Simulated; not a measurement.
**C₂H₃FN₂: single points with varied inputs**

How do the results and run time of C₂H₃FN₂ respond when the settings are drawn wide?

Program: an electronic-structure code, Gaussian basis. Level of theory: the settings change from run to run. These are calculated values, not measurements.

### 1 The geometry

The structure was relaxed beforehand with PBE0-D4 in a triple-zeta def2 set.

8 atoms, charge 0, spin multiplicity 1.

Atoms are counted from 1 here; the program's logs count them from 0.

Bond lengths: F1–C2 1.304 Å, C2–N3 1.273 Å, C2–N5 1.379 Å, N3–C4 1.482 Å, C4–N5 1.492 Å, C4–H6 1.090 Å, C4–H7 1.090 Å, N5–H8 1.013 Å. Angles: F1–C2–N3 130.1°, F1–C2–N5 124.9°, N3–C2–N5 104.9°, C2–N3–C4 84.2°, N3–C4–N5 90.0°, N3–C4–H6 113.7°, N3–C4–H7 113.0°, N5–C4–H6 112.7°, N5–C4–H7 113.8°, H6–C4–H7 112.0°, C2–N5–C4 80.4°, C2–N5–H8 119.9°, C4–N5–H8 120.4°.

### 2 SPW92/def2-mTZVP

Set apart from the defaults: unrestricted orbitals, a point charge of -1.00 e beside it.

Contents of in.yaml:

```yaml
crystal:
  periodic: [false, false, false]
  atoms:
    - {symbol: F, position_ang: [-1.825753, -1.364275, -0.241631]}
    - {symbol: C, position_ang: [-0.732397, -0.701885, 0.017403]}
    - {symbol: N, position_ang: [0.323841, -1.068136, 0.626499]}
    - {symbol: C, position_ang: [0.805801, 0.295068, 0.299625]}
    - {symbol: N, position_ang: [-0.530327, 0.631418, -0.271747]}
    - {symbol: H, position_ang: [1.051376, 0.894959, 1.175787]}
    - {symbol: H, position_ang: [1.611346, 0.296519, -0.435107]}
    - {symbol: H, position_ang: [-0.611687, 0.959132, -1.226627]}
basis:
  gaussian: {orbitals: def2-mTZVP, point_charges: [{charge: -1.00, position_ang: [4.563, -0.813, 0.205]}]}
magnetization: {spin_polarized: true, initial_magnetization: 0}
hamiltonian: {xc: {name: SPW92}}
output: {forces: true}
```

Command:

```bash
dft run in.yaml --threads 2 --pin off --events-out ev --progress --plain --max-ram 4352MiB
```

Output:

```text
Functional definition: SPW92
  name "SPW92"
  cite "Dirac, Proc. Camb. Phil. Soc. 26, 376 (1930) doi:10.1017/S0305004100016108"
  cite "Slater, Phys. Rev. 81, 385 (1951) doi:10.1103/PhysRev.81.385"
  cite "Perdew & Wang, Phys. Rev. B 45, 13244 (1992) doi:10.1103/PhysRevB.45.13244"
  exchange = slater_x
  correlation = pw_c
919 factors; their error is unknown
mean field evaluation 1: about -7750.4321 eV, gradient 5.0e1 eV
mean field evaluation 2: about -7723.6627 eV, gradient 9.1e1 eV
mean field evaluation 4: about -7760.2085 eV, gradient 1.0e1 eV
mean field evaluation 8: about -7760.5988 eV, gradient 2.7e-1 eV
mean field evaluation 16: about -7760.5667 eV, gradient 1.4e-4 eV
mean field -7760.56667735 eV, -285.1955650916 hartree, gradient 6.7e-5 eV, S^2 0.000000; 0 other end points of the search recorded, 0 dependent functions left out
the calculation of the forces begins
reference -7760.56670428 eV, -285.1955660814 hartree; 19, 19 occupied and 85, 85 virtual orbitals, 919 factors
Total energy: -7760.56670428 eV, -285.1955660814 hartree
Atom 0 at    -1.825753    -1.364275    -0.241631 Å, force    -0.701630    -0.396758    -0.172542 eV/Å
Atom 1 at    -0.732397    -0.701885     0.017403 Å, force     0.520366     0.470265     0.050899 eV/Å
Atom 2 at     0.323841    -1.068136     0.626499 Å, force     0.081592    -0.039978     0.205033 eV/Å
Atom 3 at     0.805801     0.295068     0.299625 Å, force    -0.096212    -0.286681    -0.132927 eV/Å
Atom 4 at    -0.530327     0.631418    -0.271747 Å, force    -0.227124    -0.079532     0.498102 eV/Å
Atom 5 at     1.051376     0.894959     1.175787 Å, force     0.109141     0.107438     0.266993 eV/Å
Atom 6 at     1.611346     0.296519    -0.435107 Å, force     0.396968    -0.128913    -0.065313 eV/Å
Atom 7 at    -0.611687     0.959132    -1.226627 Å, force     0.030511     0.198930    -0.575148 eV/Å
Dipole moment:     0.417601     0.510949    -0.417028 e Å
```

Run time: 1.1 s. Hardware: 2 threads of Arm Neoverse V2, shared host.

Largest force 0.824 eV/Å, dipole 3.75 D, ⟨S²⟩ 0.000.

### 3 wPBEh/STO-3G

This run has coordinates scaled by 0.96, the search for lower states set to light.

Contents of in.yaml:

```yaml
crystal:
  periodic: [false, false, false]
  atoms:
    - {symbol: F, position_ang: [-1.752723, -1.309704, -0.231966]}
    - {symbol: C, position_ang: [-0.703101, -0.673810, 0.016707]}
    - {symbol: N, position_ang: [0.310887, -1.025411, 0.601439]}
    - {symbol: C, position_ang: [0.773569, 0.283266, 0.287640]}
    - {symbol: N, position_ang: [-0.509114, 0.606162, -0.260877]}
    - {symbol: H, position_ang: [1.009321, 0.859160, 1.128755]}
    - {symbol: H, position_ang: [1.546892, 0.284658, -0.417703]}
    - {symbol: H, position_ang: [-0.587220, 0.920767, -1.177562]}
basis:
  gaussian: {orbitals: STO-3G}
hamiltonian: {xc: {name: wPBEh}}
scf: {lower_state_search: light}
output: {forces: true}
```

Same command.

Output:

```text
Functional definition: wPBEh
  name "wPBEh"
  cite "Heyd, Scuseria & Ernzerhof, J. Chem. Phys. 118, 8207 (2003) doi:10.1063/1.1564060"
  cite "Krukau, Vydrov, Izmaylov & Scuseria, J. Chem. Phys. 125, 224106 (2006) doi:10.1063/1.2404663"
  cite "Heyd & Scuseria, J. Chem. Phys. 120, 7274 (2004) doi:10.1063/1.1668634"
  cite "Ernzerhof & Perdew, J. Chem. Phys. 109, 3313 (1998) doi:10.1063/1.476928"
  cite "Perdew, Burke & Ernzerhof, Phys. Rev. Lett. 77, 3865 (1996) doi:10.1103/PhysRevLett.77.3865"
  parent pbe
  parameter a = 0.25
  parameter omega = 0.11/bohr
  exchange = wpbe_x - a*pbe_x_sr(omega) + a*exact_x_sr(omega)
  correlation = pbe_c
402 factors; integrals over basis functions are off by at most 3.6e-5 eV
63 factors; integrals over basis functions are off by at most 1.9e-7 eV
mean field evaluation 1: about -7700.9635 eV, gradient 3.5e1 eV
mean field evaluation 2: about -7696.2542 eV, gradient 5.5e1 eV
mean field evaluation 4: about -7704.5411 eV, gradient 1.1e0 eV
mean field evaluation 8: about -7704.5487 eV, gradient 2.7e-2 eV
mean field -7704.54869155 eV, -283.1369420837 hartree, gradient 5.5e-5 eV, S^2 0.000000; 0 other end points of the search recorded, 0 dependent functions left out
the calculation of the forces begins
reference -7704.54870778 eV, -283.1369426803 hartree; 19, 19 occupied and 9, 9 virtual orbitals, 402 factors
Total energy: -7704.54870778 eV, -283.1369426803 hartree
Atom 0 at    -1.752723    -1.309704    -0.231966 Å, force    -5.758072    -3.522407    -1.323072 eV/Å
Atom 1 at    -0.703101    -0.673810     0.016707 Å, force    -6.311423    -1.791129    -2.507743 eV/Å
Atom 2 at     0.310887    -1.025411     0.601439 Å, force     7.562240    -7.050217     6.113536 eV/Å
Atom 3 at     0.773569     0.283266     0.287640 Å, force     3.188964     2.718784     0.337359 eV/Å
Atom 4 at    -0.509114     0.606162    -0.260877 Å, force    -1.535967     6.121544     1.058539 eV/Å
Atom 5 at     1.009321     0.859160     1.128755 Å, force     0.949722     1.624007     2.167992 eV/Å
Atom 6 at     1.546892     0.284658    -0.417703 Å, force     2.219946     0.195735    -1.740177 eV/Å
Atom 7 at    -0.587220     0.920767    -1.177562 Å, force    -0.315409     1.703683    -4.106433 eV/Å
Dipole moment:    -0.003855     0.342408    -0.446823 e Å
```

Run time: 0.65 s. Hardware: 2 threads of Arm Neoverse V2, shared host.

Largest force 12.011 eV/Å, dipole 2.70 D.

### 4 CAM-B3LYP/cc-pVTZ

This run has density fitting with cc-pVTZ-jkfit.

Contents of in.yaml:

```yaml
crystal:
  periodic: [false, false, false]
  atoms:
    - {symbol: F, position_ang: [-1.825753, -1.364275, -0.241631]}
    - {symbol: C, position_ang: [-0.732397, -0.701885, 0.017403]}
    - {symbol: N, position_ang: [0.323841, -1.068136, 0.626499]}
    - {symbol: C, position_ang: [0.805801, 0.295068, 0.299625]}
    - {symbol: N, position_ang: [-0.530327, 0.631418, -0.271747]}
    - {symbol: H, position_ang: [1.051376, 0.894959, 1.175787]}
    - {symbol: H, position_ang: [1.611346, 0.296519, -0.435107]}
    - {symbol: H, position_ang: [-0.611687, 0.959132, -1.226627]}
basis:
  gaussian: {orbitals: cc-pVTZ, fitting: {mean_field: cc-pVTZ-jkfit}}
hamiltonian: {xc: {name: CAM-B3LYP}}
```

The command is unchanged.

Output:

```text
Functional definition: CAM-B3LYP
  name "CAM-B3LYP"
  cite "Yanai, Tew & Handy, Chem. Phys. Lett. 393, 51 (2004) doi:10.1016/j.cplett.2004.06.011"
  cite "Iikura, Tsuneda, Yanai & Hirao, J. Chem. Phys. 115, 3540 (2001) doi:10.1063/1.1383587"
  cite "Becke, Phys. Rev. A 38, 3098 (1988) doi:10.1103/PhysRevA.38.3098"
  cite "Lee, Yang & Parr, Phys. Rev. B 37, 785 (1988) doi:10.1103/PhysRevB.37.785"
  cite "Vosko, Wilk & Nusair, Can. J. Phys. 58, 1200 (1980) doi:10.1139/p80-159"
  parameter alpha = 0.19
  parameter beta = 0.46
  parameter omega = 0.33/bohr
  parameter ac = 0.81
  # Exact exchange under (alpha + beta erf(omega r))/r, Becke's under what is left of 1/r.
  exchange = (1 - alpha - beta)*b88_x + beta*b88_x_sr(omega) + alpha*exact_x + beta*exact_x_lr(omega)
  correlation = (1 - ac)*vwn5_c + ac*lyp_c
485 factors; integrals over basis functions are off by at most 8.3e-1 eV
485 factors; integrals over basis functions are off by at most 5.4e-7 eV
mean field evaluation 1: about -7812.3446 eV, gradient 5.5e1 eV
mean field evaluation 2: about -7810.4703 eV, gradient 6.3e1 eV
mean field evaluation 4: about -7817.8158 eV, gradient 3.5e0 eV
mean field evaluation 8: about -7817.8364 eV, gradient 6.6e-2 eV
mean field evaluation 16: about -7817.8364 eV, gradient 4.0e-5 eV
mean field -7817.83636274 eV, -287.3001872109 hartree, gradient 4.0e-5 eV, S^2 0.000000; 0 other end points of the search recorded, 0 dependent functions left out
reference -7817.83645923 eV, -287.3001907569 hartree; 19, 19 occupied and 173, 173 virtual orbitals, 485 factors
Total energy: -7817.83645923 eV, -287.3001907569 hartree
```

Wall time 2 s (2 threads of Arm Neoverse V2, shared host); peak memory 0.37 GiB.

### 5 B3LYP/6-31G*

Set apart from the defaults: charge +1, multiplicity 2.

Edit in.yaml of step 4 so:

```diff
@@ -12,3 +12,6 @@
 basis:
-  gaussian: {orbitals: cc-pVTZ, fitting: {mean_field: cc-pVTZ-jkfit}}
-hamiltonian: {xc: {name: CAM-B3LYP}}
+  gaussian: {orbitals: "6-31G*"}
+total_charge: 1
+magnetization: {spin_polarized: true, initial_magnetization: 1}
+hamiltonian: {xc: {name: B3LYP}}
+output: {forces: true}
```

Same command.

Output:

```text
Functional definition: B3LYP
  name "B3LYP"
  cite "Stephens, Devlin, Chabalowski & Frisch, J. Phys. Chem. 98, 11623 (1994) doi:10.1021/j100096a001"
  cite "Becke, Phys. Rev. A 38, 3098 (1988) doi:10.1103/PhysRevA.38.3098"
  cite "Lee, Yang & Parr, Phys. Rev. B 37, 785 (1988) doi:10.1103/PhysRevB.37.785"
  cite "Vosko, Wilk & Nusair, Can. J. Phys. 58, 1200 (1980) doi:10.1139/p80-159"
  parameter a0 = 0.2
  parameter ax = 0.72
  parameter ac = 0.81
  exchange = (1 - a0 - ax)*slater_x + ax*b88_x + a0*exact_x
  correlation = (1 - ac)*vwn_rpa_c + ac*lyp_c
787 factors; integrals over basis functions are off by at most 1.2e-3 eV
mean field evaluation 1: about -7801.1932 eV, gradient 4.1e1 eV
mean field evaluation 2: about -7799.5850 eV, gradient 4.8e1 eV
mean field evaluation 4: about -7807.5655 eV, gradient 4.4e0 eV
mean field evaluation 8: about -7807.8834 eV, gradient 8.8e-1 eV
mean field evaluation 16: about -7807.8952 eV, gradient 1.9e-2 eV
mean field evaluation 32: about -7807.6701 eV, gradient 1.3e0 eV
mean field -7807.89525406 eV, -286.9348582051 hartree, gradient 4.6e-5 eV, S^2 0.769505; 2 other end points of the search recorded, 0 dependent functions left out
the calculation of the forces begins
reference -7807.89540752 eV, -286.9348638448 hartree; 19, 18 occupied and 62, 63 virtual orbitals, 787 factors
Total energy: -7807.89540752 eV, -286.9348638448 hartree
Atom 0 at    -1.825753    -1.364275    -0.241631 Å, force     0.985278     0.455560     0.285435 eV/Å
Atom 1 at    -0.732397    -0.701885     0.017403 Å, force    -5.936636     0.191350    -0.981275 eV/Å
Atom 2 at     0.323841    -1.068136     0.626499 Å, force     2.373599    -0.332728     0.023401 eV/Å
Atom 3 at     0.805801     0.295068     0.299625 Å, force     2.142464     1.629957     1.670984 eV/Å
Atom 4 at    -0.530327     0.631418    -0.271747 Å, force     0.902324    -2.617436    -0.558150 eV/Å
Atom 5 at     1.051376     0.894959     1.175787 Å, force     0.002232     0.009246     0.054907 eV/Å
Atom 6 at     1.611346     0.296519    -0.435107 Å, force     0.115757    -0.117392     0.001776 eV/Å
Atom 7 at    -0.611687     0.959132    -1.226627 Å, force    -0.585018     0.781442    -0.497077 eV/Å
Dipole moment:     0.370500     0.703431    -0.302013 e Å
```

It took 2.8 s on 2 threads of Arm Neoverse V2, shared host.

Largest force 6.020 eV/Å, ⟨S²⟩ 0.770.

### 6 revPBE/def2-SVPD

Set apart from the defaults: charge -1, multiplicity 2, restricted open-shell orbitals.

Edit in.yaml of step 5 so:

```diff
@@ -12,6 +12,5 @@
 basis:
-  gaussian: {orbitals: "6-31G*"}
-total_charge: 1
-magnetization: {spin_polarized: true, initial_magnetization: 1}
-hamiltonian: {xc: {name: B3LYP}}
-output: {forces: true}
+  gaussian: {orbitals: def2-SVPD}
+total_charge: -1
+magnetization: {spin_polarized: false, initial_magnetization: 1}
+hamiltonian: {xc: {name: revPBE}}
```

The command is unchanged.

Output:

```text
Functional definition: revPBE
  name "revPBE"
  cite "Zhang & Yang, Phys. Rev. Lett. 80, 890 (1998) doi:10.1103/PhysRevLett.80.890"
  cite "Perdew, Burke & Ernzerhof, Phys. Rev. Lett. 77, 3865 (1996) doi:10.1103/PhysRevLett.77.3865"
  parameter kappa = 1.245
  parameter beta = 0.06672455060314922
  exchange = pbe_x(kappa = kappa, mu = beta*pi^2/3)
  correlation = pbe_c(beta = beta)
1065 factors; their error is unknown
mean field evaluation 1: about -7803.0090 eV, gradient 5.0e1 eV
mean field evaluation 2: about -7768.1772 eV, gradient 1.3e2 eV
mean field evaluation 4: about -7808.2574 eV, gradient 1.8e1 eV
mean field evaluation 8: about -7809.0109 eV, gradient 2.6e-1 eV
mean field evaluation 16: about -7808.9420 eV, gradient 5.9e-3 eV
mean field evaluation 32: about -7802.9383 eV, gradient 5.0e1 eV
mean field evaluation 64: about -7808.7805 eV, gradient 2.0e0 eV
a density is far from that of the atoms, so the factors are made again for it
1296 factors; integrals over basis functions are off by at most 7.5e-4 eV
mean field -7808.94189665 eV, -286.9733216110 hartree, gradient 1.7e-5 eV, S^2 0.750000; 0 other end points of the search recorded, 0 dependent functions left out
reference -7808.94194843 eV, -286.9733235140 hartree; 20, 19 occupied and 107, 108 virtual orbitals, 1296 factors
Total energy: -7808.94194843 eV, -286.9733235140 hartree
```

Run time: 12 s. Hardware: 2 threads of Arm Neoverse V2, shared host; peak memory 0.34 GiB.

(Continued in part 2 of 2.)
